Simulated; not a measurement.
System: TlInTe2 (I4/mcm, No. 140). Method: HSE06+SOC (PAW).

Settings: plane-wave cutoff 460 eV, 4×4×4 k mesh, Fermi–Dirac smearing 0.01 eV, PAW data made under PBE.

Cell (measured lattice):

```xyz
8
Lattice="-4.2470 4.2470 3.5905 4.2470 -4.2470 3.5905 4.2470 4.2470 -3.5905" Properties=species:S:1:pos:R:3 pbc="T T T"
Tl     0.0000     0.0000     1.7953
Tl     0.0000     0.0000     5.3857
In     0.0000     4.2470     1.7953
In     4.2470     0.0000     1.7953
Te     1.5400     5.7870     0.0000
Te     2.7070     1.5400     0.0000
Te     2.7070    -1.5400     3.5905
Te     1.5400     2.7070     3.5905
```

Question: Predict the band gap, smallest direct gap on the k points sampled and Γ–Γ gap.

Answer: 
- band gap = 0.80 eV (indirect)
- smallest direct gap on the k points sampled = 0.82 eV
- Γ–Γ gap = 2.94 eV

Measured, for comparison: band gap 0.75 ± 0.05 eV (temperature not stated, midpoint of the printed range, thermal gap, spread of authors; as tabulated in arXiv:0804.1639).

Note: cell and atoms aren't relaxed at this level (largest force component 0.05 eV/Å, pressure 0.9 GPa).

The computed numbers hold no vibrational or temperature effects.

Cost on a shared machine: roughly 3 core-hours.
